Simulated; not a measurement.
**AlH (triplet): one geometry, many settings at distance Al1–H2 = 5.575 Å**

What do other methods and options give for AlH (triplet) at this geometry, and how long do they take?

Program: an electronic-structure code, Gaussian basis. Level of theory: the settings change from run to run. These are calculated values, not measurements.

17 further runs of the same task are left out: 4 for a known fault of the program, 10 that didn't finish, 3 set aside as unsound or not needed.

## (1) The system

The geometry derives from a PBE0/def2-TZVP stationary point (not a proven minimum). One bond is set to the value named and the two fragments are kept rigid.

2 atoms, charge 0, spin multiplicity 3.

Atoms are counted from 1 here; the program's logs count them from 0.

No contacts short enough for the rule that draws bonds.

## (2) CCSD on UHF/6-31++G**

The input, in.yaml:

```yaml
crystal:
  periodic: [false, false, false]
  atoms:
    - {symbol: Al, position_ang: [0.000000, 0.000000, 0.000000]}
    - {symbol: H, position_ang: [0.000000, 0.000000, 5.575000]}
basis:
  gaussian: {orbitals: "6-31++G**"}
magnetization: {spin_polarized: true, initial_magnetization: 2}
correlation: {method: ccsd, electrons: all, diis_vectors: 12}
accuracy: high
```

Command:

```sh
> dft run in.yaml --threads 1 --pin off --events-out ev --progress --plain --max-ram 2393MiB
```

The log of the run:

```text
Functional definition: HF
  name "HF"
  cite "Fock, Z. Phys. 61, 126 (1930) doi:10.1007/BF01340294"
  parent pbe
  exchange = exact_x
  correlation = 0
407 factors; integrals over basis functions are off by at most 3.9e-9 eV
mean field evaluation 1: about -6594.4798 eV, gradient 4.1e0 eV
mean field evaluation 2: about -6594.4799 eV, gradient 4.1e0 eV
mean field evaluation 4: about -6594.8446 eV, gradient 1.9e-1 eV
mean field evaluation 8: about -6594.8442 eV, gradient 2.7e-3 eV
mean field evaluation 16: about -6594.7748 eV, gradient 1.7e0 eV
mean field evaluation 32: about -6594.8442 eV, gradient 2.2e-8 eV
mean field evaluation 64: about -6594.8429 eV, gradient 3.2e-3 eV
mean field evaluation 96: about -6594.5838 eV, gradient 1.6e0 eV
mean field evaluation 128: about -6594.8429 eV, gradient 1.2e-8 eV
mean field evaluation 160: about -6591.6378 eV, gradient 2.2e-2 eV
mean field evaluation 192: about -6592.4794 eV, gradient 3.0e-1 eV
mean field evaluation 224: about -6594.8174 eV, gradient 9.0e-1 eV
mean field evaluation 256: about -6591.6378 eV, gradient 3.9e-2 eV
mean field -6594.84415877 eV, -242.3560526888 hartree, gradient 5.9e-8 eV, S^2 2.006775; 16 other end points of the search recorded, 0 dependent functions left out
determinant -6594.84415877 eV, -242.3560526888 hartree, with singles and doubles -6596.31447224 eV, -242.4100857123 hartree
determinant -6594.84286854 eV, -242.3560052739 hartree, with singles and doubles -6596.31366679 eV, -242.4100561126 hartree
determinant -6592.48247061 eV, -242.2692622498 hartree, with singles and doubles -6592.95332401 eV, -242.2865657931 hartree
determinant -6592.48196426 eV, -242.2692436419 hartree, with singles and doubles -6592.95107348 eV, -242.2864830877 hartree
determinant -6591.63779288 eV, -242.2382209159 hartree, with singles and doubles -6593.17508558 eV, -242.2947153804 hartree
determinant -6594.84415877 eV, -242.3560526888 hartree, with singles and doubles -6596.31613842 eV, -242.4101469434 hartree
determinant -6594.84286854 eV, -242.3560052739 hartree, with singles and doubles -6596.31529629 eV, -242.4101159954 hartree
reference -6594.84415877 eV, -242.3560526888 hartree; 8, 6 occupied and 21, 23 virtual orbitals, 407 factors
second order -1.08353969 eV of doubles, -0.00000000 eV of singles
cycle   1  -1.47197883 eV  change    8.3e-7 eV  update   1.5e-6
cycle   2  -1.47197861 eV  change    2.1e-7 eV  update   8.7e-7
cycle   3  -1.47197851 eV  change    1.0e-7 eV  update   5.2e-7
cycle   4  -1.47197854 eV  change   -2.3e-8 eV  update   3.0e-7
cycle   5  -1.47197854 eV  change   -4.8e-9 eV  update   1.6e-7
cycle   6  -1.47197853 eV  change    6.9e-9 eV  update   9.6e-8
cycle   7  -1.47197856 eV  change   -2.2e-8 eV  update   5.9e-8
cycle   8  -1.47197855 eV  change    7.8e-9 eV  update   4.5e-8
cycle   9  -1.47197855 eV  change   -2.0e-9 eV  update   3.0e-8
cycle  10  -1.47197856 eV  change   -7.8e-9 eV  update   2.2e-8
cycle  11  -1.47197858 eV  change   -2.6e-8 eV  update   3.7e-8
cycle  12  -1.47197860 eV  change   -1.5e-8 eV  update   1.5e-8
cycle  13  -1.47197860 eV  change   -4.7e-9 eV  update   5.9e-9
cycle  14  -1.47197860 eV  change  -6.1e-10 eV  update   2.4e-9
cycle  15  -1.47197860 eV  change   5.1e-10 eV  update  8.2e-10
Total energy: -6596.31613737 eV, -242.4101469047 hartree
```

It took 2.2 s on 1 thread of Arm Neoverse V1, shared host.

From the report: ⟨S²⟩ of the determinant 2.007 (pure triplet: 2.00); correlation -1.4720 eV; T1 0.006; largest double amplitude 0.08.

## (3) MP2 on ROHF/x2c-TZVPPall

The input, in.yaml:

```yaml
crystal:
  periodic: [false, false, false]
  atoms:
    - {symbol: Al, position_ang: [0.000000, 0.000000, 0.000000]}
    - {symbol: H, position_ang: [0.000000, 0.000000, 5.575000]}
basis:
  gaussian: {orbitals: x2c-TZVPPall}
magnetization: {spin_polarized: false, initial_magnetization: 2}
correlation: {method: mp2, electrons: outside_noble_gas}
accuracy: high
```

The command is unchanged.

The log of the run:

```text
Functional definition: HF
  name "HF"
  cite "Fock, Z. Phys. 61, 126 (1930) doi:10.1007/BF01340294"
  parent pbe
  exchange = exact_x
  correlation = 0
532 factors; integrals over basis functions are off by at most 8.3e-9 eV
mean field evaluation 1: about -6606.6287 eV, gradient 5.0e0 eV
mean field evaluation 2: about -6606.6288 eV, gradient 5.0e0 eV
mean field evaluation 4: about -6607.0910 eV, gradient 4.2e-1 eV
mean field evaluation 8: about -6607.0918 eV, gradient 8.3e-4 eV
mean field evaluation 16: about -6607.0916 eV, gradient 1.5e-1 eV
mean field evaluation 32: about -6607.0906 eV, gradient 2.0e-1 eV
mean field evaluation 64: about -6607.0921 eV, gradient 1.5e-1 eV
mean field -6607.09176943 eV, -242.8061440788 hartree, gradient 6.8e-8 eV, S^2 2.000000; 8 other end points of the search recorded, 0 dependent functions left out
mean field evaluation 96: about -6607.1977 eV, gradient 1.0e-2 eV
mean field evaluation 128: about -6607.1547 eV, gradient 5.9e-1 eV
mean field evaluation 160: about -6607.1970 eV, gradient 1.9e-4 eV
5 core orbitals not correlated: weight in the atoms' cores, before any rotation towards them, 1.000 or more for the frozen orbitals, at most 0.000 for the correlated occupied ones
reference -6607.09176943 eV, -242.8061440788 hartree; 3, 1 occupied and 48, 50 virtual orbitals, 532 factors
second order -1.02261080 eV of doubles, -0.05651053 eV of singles
Total energy: -6608.17089076 eV, -242.8458010564 hartree
Relativity: scalar
```

Run time: 1.1 s. Hardware: 1 thread of Arm Neoverse V1, shared host.

## (4) BCCD(T) on ROHF/6-31++G**

The input, in.yaml:

```yaml
crystal:
  periodic: [false, false, false]
  atoms:
    - {symbol: Al, position_ang: [0.000000, 0.000000, 0.000000]}
    - {symbol: H, position_ang: [0.000000, 0.000000, 5.575000]}
basis:
  gaussian: {orbitals: "6-31++G**", point_charges: [{charge: 0.50, position_ang: [4.717, -0.220, -0.910]}]}
magnetization: {spin_polarized: false, initial_magnetization: 2}
correlation: {method: bccd_t, electrons: outside_noble_gas}
scf: {lower_state_search: off}
output: {forces: true}
```

The command is unchanged.

The log of the run:

```text
Functional definition: HF
  name "HF"
  cite "Fock, Z. Phys. 61, 126 (1930) doi:10.1007/BF01340294"
  parent pbe
  exchange = exact_x
  correlation = 0
these checks for a lower state are left out or cut short: starts, cluster_reference, orbital_swaps, neighbouring_geometries, increment
236 factors; integrals over basis functions are off by at most 9.6e-4 eV
mean field evaluation 1: about -6594.2047 eV, gradient 5.1e0 eV
mean field evaluation 2: about -6594.2049 eV, gradient 5.1e0 eV
mean field evaluation 4: about -6594.9133 eV, gradient 7.0e-1 eV
mean field evaluation 8: about -6594.9169 eV, gradient 7.5e-4 eV
mean field -6594.91686607 eV, -242.3587246330 hartree, gradient 2.0e-6 eV, S^2 2.000000; 0 other end points of the search recorded, 0 dependent functions left out
5 core orbitals not correlated: weight in the atoms' cores, before any rotation towards them, 1.000 or more for the frozen orbitals, at most 0.000 for the correlated occupied ones
reference -6594.91686607 eV, -242.3587246330 hartree; 3, 1 occupied and 21, 23 virtual orbitals, 236 factors
second order -0.82201308 eV of doubles, -0.03436359 eV of singles
cycle   1  -1.11011720 eV  change   -2.5e-1 eV  update   5.7e-2
cycle   2  -1.24202435 eV  change   -1.3e-1 eV  update   2.4e-2
cycle   3  -1.24784294 eV  change   -5.8e-3 eV  update   4.8e-3
cycle   4  -1.25016334 eV  change   -2.3e-3 eV  update   1.0e-3
cycle   5  -1.24918371 eV  change    9.8e-4 eV  update   3.7e-4
cycle   6  -1.24972510 eV  change   -5.4e-4 eV  update   1.3e-4
cycle   7  -1.24952366 eV  change    2.0e-4 eV  update   4.4e-5
cycle   8  -1.24953103 eV  change   -7.4e-6 eV  update   1.9e-5
cycle   9  -1.24955194 eV  change   -2.1e-5 eV  update   1.7e-5
cycle  10  -1.24954733 eV  change    4.6e-6 eV  update   1.6e-5
cycle  11  -1.24954696 eV  change    3.6e-7 eV  update   1.5e-5
cycle  12  -1.24954688 eV  change    7.9e-8 eV  update   1.2e-5
cycle  13  -1.24954733 eV  change   -4.5e-7 eV  update   6.2e-6
cycle  14  -1.24954675 eV  change    5.8e-7 eV  update   2.7e-6
cycle  15  -1.24954696 eV  change   -2.1e-7 eV  update   1.3e-6
cycle  16  -1.24954710 eV  change   -1.4e-7 eV  update   8.2e-7
cycle  17  -1.24954705 eV  change    4.7e-8 eV  update   5.5e-7
cycle  18  -1.24954717 eV  change   -1.2e-7 eV  update   3.0e-7
cycle  19  -1.24954713 eV  change    4.4e-8 eV  update   1.4e-7
cycle  20  -1.24954709 eV  change    3.5e-8 eV  update   5.9e-8
perturbative correction -0.01557124 eV, -0.0005722326 hartree
the calculation of the forces begins
Total energy: -6596.18198441 eV, -242.4052168742 hartree
Atom 0 at     0.000000     0.000000     0.000000 Å, force     0.078502    -0.003661    -0.014687 eV/Å
Atom 1 at     0.000000     0.000000     5.575000 Å, force     0.000123    -0.000006    -0.000628 eV/Å
Dipole moment:    -0.168580     0.007863     0.032599 e Å
Checks for a lower state left out: starts, cluster_reference, orbital_swaps, neighbouring_geometries, increment
```

It took 0.69 s on 1 thread of Arm Neoverse V1, shared host.

From the report: correlation -1.2651 eV; largest double amplitude 0.08.

## (5) NEVPT2(2,4)/6-31G*

The input, in.yaml:

```yaml
crystal:
  periodic: [false, false, false]
  atoms:
    - {symbol: Al, position_ang: [0.000000, 0.000000, 0.000000]}
    - {symbol: H, position_ang: [0.000000, 0.000000, 5.575000]}
basis:
  gaussian: {orbitals: "6-31G*"}
magnetization: {spin_polarized: false, initial_magnetization: 2}
correlation: {method: sc_nevpt2, electrons: valence, active_space: {window: {electrons: 2, orbitals: 4}}}
```

The command is unchanged.

The log of the run:

```text
Functional definition: HF
  name "HF"
  cite "Fock, Z. Phys. 61, 126 (1930) doi:10.1007/BF01340294"
  parent pbe
  exchange = exact_x
  correlation = 0
197 factors; integrals over basis functions are off by at most 2.7e-4 eV
mean field evaluation 1: about -6594.4340 eV, gradient 4.8e0 eV
mean field evaluation 2: about -6594.4340 eV, gradient 4.8e0 eV
mean field evaluation 4: about -6594.7595 eV, gradient 4.4e-1 eV
mean field evaluation 8: about -6594.7621 eV, gradient 7.7e-4 eV
mean field evaluation 16: about -6594.7621 eV, gradient 1.1e-6 eV
mean field evaluation 32: about -6594.7614 eV, gradient 2.6e-2 eV
mean field evaluation 64: about -6594.7605 eV, gradient 2.1e-6 eV
mean field -6594.76211690 eV, -242.3530377058 hartree, gradient 1.6e-6 eV, S^2 2.000000; 8 other end points of the search recorded, 0 dependent functions left out
reference -6594.76211690 eV, -242.3530377058 hartree; 8, 6 occupied and 13, 15 virtual orbitals, 197 factors
state -6594.76212144 eV, -242.3530378725 hartree
state -6594.76212144 eV, -242.3530378725 hartree; corrected -6595.63010485 eV, -242.3849356745 hartree
state -6594.76211690 eV, -242.3530377058 hartree
state -6594.76211690 eV, -242.3530377058 hartree; corrected -6595.60785295 eV, -242.3841179322 hartree
state -6594.76212144 eV, -242.3530378725 hartree; corrected -6595.63010485 eV, -242.3849356745 hartree
1 active orbitals were swapped for others, from the solution at -6594.76211690 eV, -242.3530377058 hartree to that at -6594.76212144 eV, -242.3530378725 hartree; typed "places" are swapped only where nearly empty or full, and so, without "given_window_search", are "orbital_numbers", "shells" and a window whose orbitals a file names under [Active]
WARN: 2 active orbitals are nearly empty or full. The corrections depend on them more than the energy does, and are more stable in an active space without them
Total energy: -6595.63010485 eV, -242.3849356745 hartree
```

Run time: 0.63 s. Hardware: 1 thread of Arm Neoverse V1, shared host.

From the report: 8 determinants; active occupations 1.00, 1.00, 0.00, 0.00. The report marks this result as in doubt.

## (6) BCCD on ROHF/6-31++G**

The input, in.yaml:

```yaml
crystal:
  periodic: [false, false, false]
  atoms:
    - {symbol: Al, position_ang: [0.000000, 0.000000, 0.000000]}
    - {symbol: H, position_ang: [0.000000, 0.000000, 5.575000]}
basis:
  gaussian: {orbitals: "6-31++G**"}
magnetization: {spin_polarized: false, initial_magnetization: 2}
hamiltonian: {pseudopotentials: {relativity: scalar}}
correlation: {method: bccd, electrons: valence}
scf: {lower_state_search: light}
```

Launched as before.

The log of the run:

```text
Functional definition: HF
  name "HF"
  cite "Fock, Z. Phys. 61, 126 (1930) doi:10.1007/BF01340294"
  parent pbe
  exchange = exact_x
  correlation = 0
236 factors; integrals over basis functions are off by at most 9.6e-4 eV
mean field evaluation 1: about -6604.9078 eV, gradient 5.0e0 eV
mean field evaluation 2: about -6604.9078 eV, gradient 5.0e0 eV
mean field evaluation 4: about -6605.5741 eV, gradient 5.7e-1 eV
mean field evaluation 8: about -6605.5745 eV, gradient 2.3e-4 eV
mean field evaluation 16: about -6605.5693 eV, gradient 5.7e-1 eV
mean field evaluation 32: about -6605.5699 eV, gradient 1.0e0 eV
mean field evaluation 64: about -6605.5761 eV, gradient 5.1e-1 eV
mean field evaluation 96: about -6605.5727 eV, gradient 1.1e-5 eV
mean field evaluation 128: about -6599.2815 eV, gradient 9.8e-2 eV
mean field evaluation 160: about -6605.5726 eV, gradient 8.4e-2 eV
mean field evaluation 192: about -6605.5727 eV, gradient 8.7e-6 eV
mean field evaluation 224: about -6599.2816 eV, gradient 6.8e-2 eV
mean field -6605.57452699 eV, -242.7503864476 hartree, gradient 1.8e-6 eV, S^2 2.000000; 10 other end points of the search recorded, 0 dependent functions left out
mean field evaluation 256: about -6605.6357 eV, gradient 5.1e-2 eV
mean field evaluation 288: about -6605.6315 eV, gradient 3.2e-1 eV
mean field evaluation 320: about -6605.6311 eV, gradient 3.2e-1 eV
mean field evaluation 352: about -6605.6378 eV, gradient 2.6e-3 eV
determinant -6605.57452699 eV, -242.7503864476 hartree, with singles and doubles -6606.83512307 eV, -242.7967124993 hartree
determinant -6605.57268838 eV, -242.7503188799 hartree, with singles and doubles -6606.83426375 eV, -242.7966809198 hartree
determinant -6602.43470140 eV, -242.6349999853 hartree, with singles and doubles -6603.69974508 eV, -242.6814894833 hartree
determinant -6605.57452699 eV, -242.7503864476 hartree, with singles and doubles -6606.83376321 eV, -242.7966625253 hartree
determinant -6605.57268838 eV, -242.7503188799 hartree, with singles and doubles -6606.83287668 eV, -242.7966299459 hartree
5 core orbitals not correlated: weight in the atoms' cores, before any rotation towards them, 1.000 or more for the frozen orbitals, at most 0.000 for the correlated occupied ones
reference -6605.57452699 eV, -242.7503864476 hartree; 3, 1 occupied and 21, 23 virtual orbitals, 236 factors
second order -0.82681952 eV of doubles, -0.03580163 eV of singles
cycle   1  -1.26092511 eV  change   -1.7e-3 eV  update   1.8e-3
cycle   2  -1.26017800 eV  change    7.5e-4 eV  update   4.9e-4
cycle   3  -1.25993618 eV  change    2.4e-4 eV  update   1.3e-4
cycle   4  -1.25993148 eV  change    4.7e-6 eV  update   2.7e-5
cycle   5  -1.25992896 eV  change    2.5e-6 eV  update   7.1e-6
cycle   6  -1.25992937 eV  change   -4.1e-7 eV  update   1.9e-6
Total energy: -6606.83445636 eV, -242.7966879979 hartree
Relativity: scalar
```

Run time: 0.9 s. Hardware: 1 thread of Arm Neoverse V1, shared host.

From the report: correlation -1.2599 eV; largest double amplitude 0.08.

## (7) FCI/STO-3G

The input, in.yaml:

```yaml
crystal:
  periodic: [false, false, false]
  atoms:
    - {symbol: Al, position_ang: [0.000000, 0.000000, 0.000000]}
    - {symbol: H, position_ang: [0.000000, 0.000000, 5.575000]}
basis:
  gaussian: {orbitals: STO-3G, point_charges: [{charge: 0.50, position_ang: [2.617, -0.394, -0.073]}]}
magnetization: {spin_polarized: false, initial_magnetization: 2}
correlation: {method: fci, electrons: all}
scf: {lower_state_search: off}
output: {forces: true}
```

The command is unchanged.

The log of the run:

```text
Functional definition: HF
  name "HF"
  cite "Fock, Z. Phys. 61, 126 (1930) doi:10.1007/BF01340294"
  parent pbe
  exchange = exact_x
  correlation = 0
these checks for a lower state are left out or cut short: starts, cluster_reference, orbital_swaps, neighbouring_geometries, increment
136 factors; integrals over basis functions are off by at most 1.6e-8 eV
mean field evaluation 1: about -6512.6199 eV, gradient 1.2e0 eV
mean field evaluation 2: about -6512.6199 eV, gradient 1.2e0 eV
mean field evaluation 4: about -6512.6312 eV, gradient 6.5e-4 eV
mean field -6512.63123366 eV, -239.3347834170 hartree, gradient 1.2e-6 eV, S^2 2.000000; 0 other end points of the search recorded, 0 dependent functions left out
reference -6512.63123366 eV, -239.3347834170 hartree; 8, 6 occupied and 2, 4 virtual orbitals, 136 factors
state -6513.45856535 eV, -239.3651872958 hartree
the calculation of the forces begins
mean field evaluation 8: about -6512.6312 eV, gradient 1.2e-6 eV
Total energy: -6513.45856535 eV, -239.3651872958 hartree
Atom 0 at     0.000000     0.000000     0.000000 Å, force     0.295207    -0.044445    -0.008232 eV/Å
Atom 1 at     0.000000     0.000000     5.575000 Å, force     0.000000    -0.000000    -0.000003 eV/Å
Dipole moment:    -0.084777     0.012763     0.002365 e Å
Checks for a lower state left out: starts, cluster_reference, orbital_swaps, neighbouring_geometries, increment
```

It took 0.18 s on 1 thread of Arm Neoverse V1, shared host.

From the report: 14,400 determinants.

## (8) BCCD on UHF/STO-3G

The input, in.yaml:

```yaml
crystal:
  periodic: [false, false, false]
  atoms:
    - {symbol: Al, position_ang: [0.000000, 0.000000, 0.000000]}
    - {symbol: H, position_ang: [0.000000, 0.000000, 5.575000]}
basis:
  gaussian: {orbitals: STO-3G}
magnetization: {spin_polarized: true, initial_magnetization: 2}
correlation: {method: bccd, electrons: valence}
```

Launched as before.

The log of the run:

```text
Functional definition: HF
  name "HF"
  cite "Fock, Z. Phys. 61, 126 (1930) doi:10.1007/BF01340294"
  parent pbe
  exchange = exact_x
  correlation = 0
98 factors; integrals over basis functions are off by at most 1.6e-6 eV
mean field evaluation 1: about -6512.3615 eV, gradient 8.1e-1 eV
mean field evaluation 2: about -6512.3615 eV, gradient 8.1e-1 eV
mean field evaluation 4: about -6512.3635 eV, gradient 8.4e-6 eV
mean field evaluation 8: about -6512.3635 eV, gradient 9.9e-3 eV
mean field evaluation 16: about -6512.3504 eV, gradient 1.9e0 eV
mean field evaluation 32: about -6512.3635 eV, gradient 2.4e-5 eV
mean field evaluation 64: about -6512.3635 eV, gradient 1.5e-8 eV
mean field -6512.36348698 eV, -239.3249439081 hartree, gradient 8.4e-6 eV, S^2 2.000003; 8 other end points of the search recorded, 0 dependent functions left out
determinant -6512.36348698 eV, -239.3249439081 hartree, with singles and doubles -6513.05892329 eV, -239.3505007210 hartree
determinant -6512.36348551 eV, -239.3249438538 hartree, with singles and doubles -6513.05892379 eV, -239.3505007395 hartree
determinant -6512.36348698 eV, -239.3249439081 hartree, with singles and doubles -6513.05892514 eV, -239.3505007891 hartree
determinant -6512.36348551 eV, -239.3249438538 hartree, with singles and doubles -6513.05892445 eV, -239.3505007637 hartree
5 core orbitals not correlated: weight in the atoms' cores, before any rotation towards them, 1.000 or more for the frozen orbitals, at most 0.000 for the correlated occupied ones
reference -6512.36348698 eV, -239.3249439081 hartree; 3, 1 occupied and 2, 4 virtual orbitals, 98 factors
second order -0.38566566 eV of doubles, -0.00000000 eV of singles
cycle   1  -0.69543887 eV  change   -7.2e-7 eV  update   1.9e-7
Total energy: -6513.05892586 eV, -239.3505008154 hartree
```

Run time: 0.24 s. Hardware: 1 thread of Arm Neoverse V1, shared host.

From the report: ⟨S²⟩ of the determinant 2.000 (pure triplet: 2.00); correlation -0.6954 eV; largest double amplitude 0.13.

(Part 1 of 2 ends here.)
